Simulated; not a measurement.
## bcc Nb: properties by level of theory

Reference values: lattice constant a 3.294 Å (measured, static lattice: zero-point anharmonic expansion removed; as tabulated in Mejia-Rodriguez and Trickey (2018), arXiv:1807.09216); bulk modulus 173 GPa (measured, 0 K value with the zero-point phonon effect removed; as tabulated in Mejia-Rodriguez and Trickey (2018), arXiv:1807.09216).

```tsv
level (code)	lattice constant a (Å)	bulk modulus B0 (GPa)
PBEsol	(withheld)	181
PBEsol-D3(BJ)	(withheld)	(withheld)
r²SCAN	3.303	173
PBE0	3.301	(withheld)
PBE0-D3(BJ)	(withheld)	–
```

### Question
What belongs in the gaps?

### Answer

- PBEsol, lattice constant a (Å): 3.271
- PBEsol-D3(BJ), lattice constant a (Å): 3.229
- PBEsol-D3(BJ), bulk modulus B0 (GPa): 195
- PBE0, bulk modulus B0 (GPa): 197
- PBE0-D3(BJ), lattice constant a (Å): 3.255

Differences from the reference values (errors of the level alone only where the reference is corrected to a static lattice):

```tsv
level	lattice constant a (%)	bulk modulus (%)
PBEsol	-0.70	+4.6
PBEsol-D3(BJ)	-1.97	+12.7
r²SCAN	+0.27	0.0
PBE0	+0.21	+13.9
PBE0-D3(BJ)	-1.18	–
```

Nearest: lattice constant a, PBE0 or r²SCAN; bulk modulus, r²SCAN.

The program's density-functional and Hartree–Fock values are scalar-relativistic unless marked +SOC, with PAW data made under PBE.

Differences are worked out from the printed values.
